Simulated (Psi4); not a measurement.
**SO2F2 (sulfonyl fluoride), step by step**

Wanted: a geometry optimisation (PBE0-D4/cc-pVDZ), then the harmonic vibrations of SO2F2 (sulfonyl fluoride). Input form: an ASE script.

The calculation is run with Psi4 1.11.

**Measured values to compare with.**

From NIST CCCBDB, for the gas: dipole moment 1.12 D.

The runs below are set against these values where they give the same quantity.

### Step 1. The system as given

SO2F2: 5 atoms, total charge 0, spin state singlet. SMILES: `O=S(=O)(F)F`. The shape is that of a PBE0-D4/def2-TZVP optimisation. The run starts from this shape.

Bond lengths: O1–S2 1.404 Å, S2–O3 1.404 Å, S2–F4 1.539 Å, S2–F5 1.539 Å. Angles: O1–S2–O3 124.9°, O1–S2–F4 108.1°, O1–S2–F5 108.1°, O3–S2–F4 108.1°, O3–S2–F5 108.1°, F4–S2–F5 95.6°.

### Step 2. A structure relaxation at PBE0-D4/cc-pVDZ (density fitting) (run 1)

Contents of f2o2s.xyz:

```xyz
5
F2O2S
O     -0.388200    -0.151100     1.421700
S      0.070900    -0.096900     0.095900
O      1.129600    -0.862200    -0.418700
F     -1.140900    -0.267600    -0.837400
F      0.328600     1.377800    -0.261400
```

Contents of run.py:

```python
import numpy as np
from ase.calculators.psi4 import Psi4
from ase.io import read
from ase.optimize import FIRE

a = read('f2o2s.xyz')
calc = Psi4(atoms=a, method='pbe0-d4', basis='cc-pVDZ', memory='1600MB', num_threads=1, charge=0, multiplicity=1, label='f2o2s', reference='rks')
a.calc = calc

opt = FIRE(a)
done = opt.run(fmax=0.01, steps=60)
print('converged:', done)
for s, p in zip(a.symbols, a.positions):
    print(f'{s:2s} {p[0]:12.6f} {p[1]:12.6f} {p[2]:12.6f}')
```

Started as:

```bash
$ python run.py
```

f2o2s.dat:

```text
[...]
  Running in c1 symmetry.
[...]
  Nuclear repulsion =  283.040061720106792
[...]
  Multiplicity = 1
[...]
  Nalpha       = 25
  Nbeta        = 25
[...]
    Number of basis functions: 74
[...]
   @DF-RKS iter   1:  -747.48927496126805    4.59383e-01   1.18989e-02 DIIS/ADIIS
[...]
   @DF-RKS iter  12:  -747.77826007564317   -2.27374e-13   1.36386e-09 DIIS
[...]
    Orbital Energies [Eh]
    ---------------------
    Doubly Occupied:
       1A    -89.385176     2A    -24.867806     3A    -24.867786
       4A    -19.293685     5A    -19.293678     6A     -8.319144
       7A     -6.256414     8A     -6.255942     9A     -6.253524
      10A     -1.368594    11A     -1.302480    12A     -1.187119
      13A     -1.121770    14A     -0.752157    15A     -0.654065
      16A     -0.599880    17A     -0.579547    18A     -0.529870
      19A     -0.518867    20A     -0.494637    21A     -0.490391
      22A     -0.442364    23A     -0.433239    24A     -0.396032
      25A     -0.382467
[...]
  @DF-RKS Final Energy:  -747.77826007564317
   => Energetics <=
    Nuclear Repulsion Energy =            283.0400617201067917
    One-Electron Energy =               -1595.4422099550811254
    Two-Electron Energy =                 612.6279574984173451
    DFT Exchange-Correlation Energy =     -48.0010470595000811
    Empirical Dispersion Energy =          -0.0030222795860912
    VV10 Nonlocal Energy =                  0.0000000000000000
    Total Energy =                       -747.7782600756431748
[...]
 Multipole Moments:
 ------------------------------------------------------------------------------------
     Multipole            Electronic (a.u.)      Nuclear  (a.u.)        Total (a.u.)
 ------------------------------------------------------------------------------------
 L = 1.  Multiply by 2.5417464519 to convert [e a0] to [Debye]
 Dipole X            :         -0.8851183            0.7764449           -0.1086734
 Dipole Y            :          1.2096682           -1.0611444            0.1485239
 Dipole Z            :         -1.1973009            1.0502952           -0.1470057
 Magnitude           :                                                    0.2355418
[...]
  -Total Gradient:
     Atom            X                  Y                   Z
    ------   -----------------  -----------------  -----------------
       1       -0.000135049903     0.000088187546     0.000082714486
       2       -0.000014223874     0.000019570700    -0.000018889098
       3        0.000074993306    -0.000018668184    -0.000129293638
       4        0.000090697332    -0.000111286865     0.000100986108
       5        0.000087115200    -0.000116968653     0.000097346372
[...]
```

On the terminal:

```text
Step     Time          Energy          fmax
FIRE:    0 hh:mm:ss   -20347.859817        2.864119
FIRE:    1 hh:mm:ss   -20348.042634        1.111241
FIRE:    2 hh:mm:ss   -20348.053464        1.169316
FIRE:    3 hh:mm:ss   -20348.061049        0.968660
FIRE:    4 hh:mm:ss   -20348.071585        0.600234
FIRE:    5 hh:mm:ss   -20348.079096        0.436598
FIRE:    6 hh:mm:ss   -20348.080868        0.540219
FIRE:    7 hh:mm:ss   -20348.081166        0.500902
FIRE:    8 hh:mm:ss   -20348.081757        0.425197
FIRE:    9 hh:mm:ss   -20348.082233        0.318984
FIRE:   10 hh:mm:ss   -20348.082647        0.190115
FIRE:   11 hh:mm:ss   -20348.082849        0.048244
FIRE:   12 hh:mm:ss   -20348.082762        0.093537
FIRE:   13 hh:mm:ss   -20348.082766        0.091577
FIRE:   14 hh:mm:ss   -20348.082773        0.087695
FIRE:   15 hh:mm:ss   -20348.082783        0.081965
FIRE:   16 hh:mm:ss   -20348.082795        0.074497
FIRE:   17 hh:mm:ss   -20348.082809        0.065438
FIRE:   18 hh:mm:ss   -20348.082823        0.054967
FIRE:   19 hh:mm:ss   -20348.082836        0.044627
FIRE:   20 hh:mm:ss   -20348.082850        0.036058
FIRE:   21 hh:mm:ss   -20348.082862        0.026421
FIRE:   22 hh:mm:ss   -20348.082871        0.017055
FIRE:   23 hh:mm:ss   -20348.082875        0.024035
FIRE:   24 hh:mm:ss   -20348.082875        0.023877
FIRE:   25 hh:mm:ss   -20348.082875        0.023562
FIRE:   26 hh:mm:ss   -20348.082875        0.023094
FIRE:   27 hh:mm:ss   -20348.082875        0.022477
FIRE:   28 hh:mm:ss   -20348.082876        0.021718
FIRE:   29 hh:mm:ss   -20348.082876        0.020827
FIRE:   30 hh:mm:ss   -20348.082876        0.019814
FIRE:   31 hh:mm:ss   -20348.082877        0.018568
FIRE:   32 hh:mm:ss   -20348.082877        0.017059
FIRE:   33 hh:mm:ss   -20348.082878        0.015265
FIRE:   34 hh:mm:ss   -20348.082879        0.013179
FIRE:   35 hh:mm:ss   -20348.082879        0.011692
FIRE:   36 hh:mm:ss   -20348.082880        0.011557
FIRE:   37 hh:mm:ss   -20348.082881        0.011425
FIRE:   38 hh:mm:ss   -20348.082883        0.011234
FIRE:   39 hh:mm:ss   -20348.082885        0.010883
FIRE:   40 hh:mm:ss   -20348.082888        0.010252
FIRE:   41 hh:mm:ss   -20348.082896        0.009321
converged: True
O     -0.401598    -0.153666     1.463353
S      0.079534    -0.108697     0.107608
O      1.162782    -0.886626    -0.433653
F     -1.176599    -0.271515    -0.865329
F      0.335276     1.421325    -0.272680
```

It took 4 min on 1 thread of AMD EPYC 7R43 (Zen 3), shared host; peak memory 1.1 GiB.

Steps, from the record of the run:

```
step  energy from the first frame kept (eV)  largest force (eV/Å)
   0                                 0.0000                2.8641
   2                                -0.1936                1.1693
   4                                -0.2118                0.6002
   6                                -0.2211                0.5402
   8                                -0.2219                0.4252
  10                                -0.2228                0.1901
  12                                -0.2229                0.0935
  14                                -0.2230                0.0877
  16                                -0.2230                0.0745
  18                                -0.2230                0.0550
  20                                -0.2230                0.0361
  22                                -0.2231                0.0171
  24                                -0.2231                0.0239
  26                                -0.2231                0.0231
  28                                -0.2231                0.0217
  30                                -0.2231                0.0198
  32                                -0.2231                0.0171
  34                                -0.2231                0.0132
  36                                -0.2231                0.0116
  38                                -0.2231                0.0112
  40                                -0.2231                0.0103
  41                                -0.2231                0.0093
```

After the run. Bond lengths: O1–S2 1.439 Å, S2–O3 1.439 Å, S2–F4 1.597 Å, S2–F5 1.597 Å. Angles: O1–S2–O3 126.1°, O1–S2–F4 107.9°, O1–S2–F5 107.9°, O3–S2–F4 107.9°, O3–S2–F5 107.9°, F4–S2–F5 94.5°.

### Step 3. The harmonic vibrations at PBE0-D4/cc-pVDZ (density fitting) (run 2)

Contents of f2o2s.sdf:

```

     RDKit          3D

  5  4  0  0  0  0  0  0  0  0999 V2000
   -0.4020   -0.1531    1.4628 O   0  0  0  0  0  0  0  0  0  0  0  0
    0.0791   -0.1081    0.1071 S   0  0  0  0  0  6  0  0  0  0  0  0
    1.1624   -0.8861   -0.4342 O   0  0  0  0  0  0  0  0  0  0  0  0
   -1.1770   -0.2710   -0.8659 F   0  0  0  0  0  0  0  0  0  0  0  0
    0.3349    1.4219   -0.2732 F   0  0  0  0  0  0  0  0  0  0  0  0
  2  1  2  0
  3  2  2  0
  4  2  1  0
  5  2  1  0
M  END
$$$$
```

Contents of run.py:

```python
import numpy as np
from ase.calculators.psi4 import Psi4
from ase.io import read
from ase.vibrations import Vibrations

atoms = read('f2o2s.sdf')
calc = Psi4(atoms=atoms, method='pbe0-d4', basis='cc-pVDZ', memory='1600MB', num_threads=1, charge=0, multiplicity=1, label='f2o2s', reference='rks')
atoms.calc = calc

vib = Vibrations(atoms, delta=0.02)
vib.run()
vib.summary()
```

Started as:

```bash
$ python run.py
```

f2o2s.dat:

```text
[...]
  Running in c1 symmetry.
[...]
  Nuclear repulsion =  283.217105694193037
[...]
  Multiplicity = 1
[...]
  Nalpha       = 25
  Nbeta        = 25
[...]
    Number of basis functions: 74
[...]
   @DF-RKS iter   1:  -747.48886422698911    4.66026e-01   1.19068e-02 DIIS/ADIIS
[...]
   @DF-RKS iter  12:  -747.77826636889074   -3.18323e-12   5.12340e-09 DIIS
[...]
    Orbital Energies [Eh]
    ---------------------
    Doubly Occupied:
       1A    -89.385156     2A    -24.869040     3A    -24.868160
       4A    -19.293702     5A    -19.292220     6A     -8.319136
       7A     -6.256431     8A     -6.255937     9A     -6.253488
      10A     -1.369928    11A     -1.304065    12A     -1.186572
      13A     -1.121277    14A     -0.752547    15A     -0.655083
      16A     -0.599889    17A     -0.579972    18A     -0.530319
      19A     -0.520014    20A     -0.496007    21A     -0.490245
      22A     -0.441975    23A     -0.432737    24A     -0.395451
      25A     -0.381962
[...]
  @DF-RKS Final Energy:  -747.77826636889074
   => Energetics <=
    Nuclear Repulsion Energy =            283.2171056941930374
    One-Electron Energy =               -1595.7858745476480635
    Two-Electron Energy =                 612.7961754992479655
    DFT Exchange-Correlation Energy =     -48.0026503289514039
    Empirical Dispersion Energy =          -0.0030226857323397
    VV10 Nonlocal Energy =                  0.0000000000000000
    Total Energy =                       -747.7782663688907405
[...]
 Multipole Moments:
 ------------------------------------------------------------------------------------
     Multipole            Electronic (a.u.)      Nuclear  (a.u.)        Total (a.u.)
 ------------------------------------------------------------------------------------
 L = 1.  Multiply by 2.5417464519 to convert [e a0] to [Debye]
 Dipole X            :         -0.8825597            0.7764150           -0.1061446
 Dipole Y            :          1.2174091           -1.0611126            0.1562966
 Dipole Z            :         -1.1996095            1.0383450           -0.1612645
 Magnitude           :                                                    0.2483980
[...]
  -Total Gradient:
     Atom            X                  Y                   Z
    ------   -----------------  -----------------  -----------------
       1        0.000289919429     0.001100285344     0.000032504483
       2        0.000336950580     0.002242982300    -0.002907170075
       3        0.000399746075    -0.000617404011     0.000270387673
       4       -0.000505958042    -0.000536481076     0.000302905005
       5       -0.000629958083    -0.002107193341     0.002548720393
[...]
```

The script printed:

```text
---------------------
  #    meV     cm^-1
---------------------
  0    8.8i     70.7i
  1    3.5i     28.4i
  2    6.0      48.2
  3    7.2      57.9
  4   11.3      90.8
  5   12.5     100.8
  6   42.5     342.5
  7   42.9     345.8
  8   60.8     490.0
  9   61.2     493.4
 10   62.2     502.1
 11  101.3     817.3
 12  106.7     860.6
 13  152.7    1231.5
 14  181.0    1460.1
---------------------
Zero-point energy: 0.424 eV
```

Run time: 2.9 min. Hardware: 1 thread of AMD EPYC 7R43 (Zen 3), shared host; peak memory 0.96 GiB.

### Step 4. Summary of results

| quantity | value |
| --- | --- |
| run 1, PBE0-D4/cc-pVDZ: total energy at the end | -747.77826 Eh |
| run 1, PBE0-D4/cc-pVDZ: dipole moment | 0.60 D |
| run 1, PBE0-D4/cc-pVDZ: HOMO energy | -10.41 eV |
| run 1, PBE0-D4/cc-pVDZ: LUMO energy | -0.82 eV |
| run 1, PBE0-D4/cc-pVDZ: HOMO–LUMO gap | 9.59 eV |
| run 1, PBE0-D4/cc-pVDZ: dispersion energy | -7.93 kJ/mol |

In words: The optimisation (run 1, PBE0-D4/cc-pVDZ) took 41 steps and changed the energy by -0.223 eV. Experiment gives 1.12 D for the dipole moment (NIST CCCBDB), so the computed value is 0.52 D (47 %) too low.
